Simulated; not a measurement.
# C5H10O2: single points with varied inputs, part 2 of 2

Gaussian basis; the settings change from run to run.

### Step 9. B2GP-PLYP/def2-mTZVP

Set apart from the defaults: a grid of angular degree 47.

Input file in.yaml:

```yaml
crystal:
  periodic: [false, false, false]
  atoms:
    - {symbol: C, position_ang: [-1.433276, -0.748187, 1.927424]}
    - {symbol: C, position_ang: [-0.822368, 0.108714, 0.833092]}
    - {symbol: C, position_ang: [-0.271533, -0.719675, -0.317013]}
    - {symbol: C, position_ang: [0.350766, 0.118245, -1.417909]}
    - {symbol: C, position_ang: [1.653075, 0.753376, -1.022001]}
    - {symbol: O, position_ang: [2.324813, 0.455948, -0.071745]}
    - {symbol: O, position_ang: [2.023202, 1.711412, -1.891340]}
    - {symbol: H, position_ang: [-0.689014, -1.425866, 2.354314]}
    - {symbol: H, position_ang: [-1.830169, -0.136569, 2.740605]}
    - {symbol: H, position_ang: [-2.253503, -1.359845, 1.540413]}
    - {symbol: H, position_ang: [-0.017376, 0.719767, 1.252555]}
    - {symbol: H, position_ang: [-1.575205, 0.805936, 0.446003]}
    - {symbol: H, position_ang: [-1.077165, -1.322827, -0.748644]}
    - {symbol: H, position_ang: [0.477778, -1.419657, 0.064606]}
    - {symbol: H, position_ang: [-0.325992, 0.906232, -1.761497]}
    - {symbol: H, position_ang: [0.567862, -0.490914, -2.302857]}
    - {symbol: H, position_ang: [2.879105, 2.043412, -1.585804]}
basis:
  gaussian: {orbitals: def2-mTZVP, final_grid: {core_spheres: 20, valence_spheres: 16, degree: 47}}
hamiltonian: {xc: {name: B2GP-PLYP}}
output: {forces: true}
```

Started as:

```console
> dft run in.yaml --threads 2 --pin off --events-out ev --progress --plain --max-ram 32768MiB --backend cpu
```

The program printed, cut to the lines that bear on the results:

```text
Functional definition: B2GP-PLYP
  name "B2GP-PLYP"
  cite "Karton, Tarnopolsky, Lamère, Schatz & Martin, J. Phys. Chem. A 112, 12868 (2008) doi:10.1021/jp801805p"
  cite "Becke, Phys. Rev. A 38, 3098 (1988) doi:10.1103/PhysRevA.38.3098"
  cite "Lee, Yang & Parr, Phys. Rev. B 37, 785 (1988) doi:10.1103/PhysRevB.37.785"
[...]
1664 factors; integrals over basis functions are off by at most 1.0e-3 eV
[...]
mean field -9421.74348806 eV, -346.2426868991 hartree, gradient 4.7e-6 eV, S^2 0.000000; 0 other end points of the search recorded, 0 dependent functions left out
7 core orbitals not correlated: weight in the atoms' cores, before any rotation towards them, 1.000 or more for the frozen orbitals, at most 0.000 for the correlated occupied ones
reference -9421.74363186 eV, -346.2426921838 hartree; 21, 21 occupied and 145, 145 virtual orbitals, 1664 factors
[...]
Atom 7 at    -0.689014    -1.425866     2.354314 Å, force    -0.089694     0.092954    -0.052504 eV/Å
Atom 8 at    -1.830169    -0.136569     2.740605 Å, force     0.046198    -0.073557    -0.096282 eV/Å
Atom 9 at    -2.253503    -1.359845     1.540413 Å, force     0.097994     0.084665     0.045393 eV/Å
Atom 10 at    -0.017376     0.719767     1.252555 Å, force    -0.099932    -0.083924    -0.038082 eV/Å
Atom 11 at    -1.575205     0.805936     0.446003 Å, force     0.075334    -0.093957     0.042393 eV/Å
Atom 12 at    -1.077165    -1.322827    -0.748644 Å, force     0.087201     0.079601     0.039776 eV/Å
Atom 13 at     0.477778    -1.419657     0.064606 Å, force    -0.091737     0.083993    -0.053102 eV/Å
Atom 14 at    -0.325992     0.906232    -1.761497 Å, force     0.076619    -0.097955     0.045901 eV/Å
Atom 15 at     0.567862    -0.490914    -2.302857 Å, force    -0.039936     0.055107     0.105185 eV/Å
Atom 16 at     2.879105     2.043412    -1.585804 Å, force     0.191907     0.086956     0.036609 eV/Å
Dipole moment:    -0.173358     0.068506    -0.240730 e Å
```

Wall time 23 s (2 threads of AMD EPYC 7R13, shared host); peak memory 0.68 GiB.

Largest force 0.808 eV/Å, dipole 1.46 D.

### Step 10. r2SCAN0/def2-mTZVPP

This run has multiplicity 3, density fitting with cc-pVTZ-jkfit, D3(BJ) with three-body dispersion.

in.yaml: that of step 9 with these lines changed.

```diff
@@ -21,4 +21,5 @@
 basis:
-  gaussian: {orbitals: def2-mTZVP, final_grid: {core_spheres: 20, valence_spheres: 16, degree: 47}}
-hamiltonian: {xc: {name: B2GP-PLYP}}
+  gaussian: {orbitals: def2-mTZVPP, fitting: {mean_field: cc-pVTZ-jkfit}}
+magnetization: {spin_polarized: true, initial_magnetization: 2}
+hamiltonian: {xc: {name: r2SCAN0}, dispersion: d3bjatm}
 output: {forces: true}
```

The command is unchanged.

The program printed, cut to the lines that bear on the results:

```text
Functional definition: r2SCAN0
  name "r2SCAN0"
  cite "Bursch, Neugebauer, Ehlert & Grimme, J. Chem. Phys. 156, 134105 (2022) doi:10.1063/5.0086040"
  cite "Furness, Kaplan, Ning, Perdew & Sun, J. Phys. Chem. Lett. 11, 8208 (2020) doi:10.1021/acs.jpclett.0c02405"
  cite "Furness, Kaplan, Ning, Perdew & Sun, J. Phys. Chem. Lett. 11, 9248 (2020) doi:10.1021/acs.jpclett.0c03077"
  parent r2scan
[...]
853 factors; integrals over basis functions are off by at most 1.4e-1 eV
[...]
mean field -9434.75473214 eV, -346.7208412998 hartree, gradient 1.6e-5 eV, S^2 2.011068; 2 other end points of the search recorded, 0 dependent functions left out
[...]
reference -9434.75474119 eV, -346.7208416323 hartree; 29, 27 occupied and 164, 166 virtual orbitals, 853 factors
Total energy: -9434.87106568 eV, -346.7251164783 hartree
[...]
Atom 7 at    -0.689014    -1.425866     2.354314 Å, force    -0.088366     0.072749    -0.048492 eV/Å
Atom 8 at    -1.830169    -0.136569     2.740605 Å, force     0.050697    -0.071906    -0.099466 eV/Å
Atom 9 at    -2.253503    -1.359845     1.540413 Å, force     0.104454     0.078453     0.041370 eV/Å
Atom 10 at    -0.017376     0.719767     1.252555 Å, force    -0.079647    -0.025418    -0.038696 eV/Å
Atom 11 at    -1.575205     0.805936     0.446003 Å, force     0.129610    -0.086605     0.040465 eV/Å
Atom 12 at    -1.077165    -1.322827    -0.748644 Å, force     0.085218     0.054384     0.068756 eV/Å
Atom 13 at     0.477778    -1.419657     0.064606 Å, force    -0.125697    -0.022947    -0.036654 eV/Å
Atom 14 at    -0.325992     0.906232    -1.761497 Å, force     0.024952     0.102623     0.163100 eV/Å
Atom 15 at     0.567862    -0.490914    -2.302857 Å, force    -0.231749    -0.294242    -0.094091 eV/Å
Atom 16 at     2.879105     2.043412    -1.585804 Å, force    -0.307844     0.146402    -0.447792 eV/Å
Dipole moment:     0.009186     0.022580    -0.004207 e Å
```

It took 16 s on 2 threads of AMD EPYC 7R13, shared host; peak memory 0.6 GiB.

Largest force 9.461 eV/Å, dipole 0.12 D, ⟨S²⟩ 2.011.

### Step 11. The runs in one table

```tsv
level	charge	multiplicity	geometry	functions	energy (eV)	time
PBE-QIDH/def2-mTZVPP	0	3	shaken	193	-9422.559	46 s
HF/STO-3G	0	1	relaxed	45	-9266.670	0.65 s
B3LYP5/STO-3G	0	1	relaxed	45	-9315.241	0.9 s
PBE-QIDH/6-31++G**	0	1	shaken	193	-9424.995	7.5 s
SVWN5/cc-pVTZ	0	1	shaken	350	-9366.699	2.4 s
PBE0/cc-pVTZ-DK	-1	2	scaled	350	-9438.127	5 s
rPW86-PBE/pcseg-2	0	3	shaken	350	-9438.847	31 s
B2GP-PLYP/def2-mTZVP	0	1	relaxed	173	-9433.933	23 s
r2SCAN0/def2-mTZVPP	0	3	relaxed	193	-9434.871	16 s
```

### Step 12. Outcome

The summary covers parts 1 to 2.

```
                                         quantity                       value
                                             runs                           9
                                         quickest           HF/STO-3G, 0.65 s
                                          slowest  PBE-QIDH/def2-mTZVPP, 46 s
spread of total energies, same state and geometry                    167.3 eV
                  dipole, same state and geometry              0.78 to 1.46 D
```

**Reading.** Run time spans a factor of 70, from HF/STO-3G to PBE-QIDH/def2-mTZVPP. The jobs differ in tasks and options as well as level. The totals spread over 167 eV; they can't be compared across methods or bases. At the PBE0-D4/def2-TZVP geometry and in the same state, runs without warnings or point charges leave forces up to 2.65 eV/Å (HF/STO-3G).
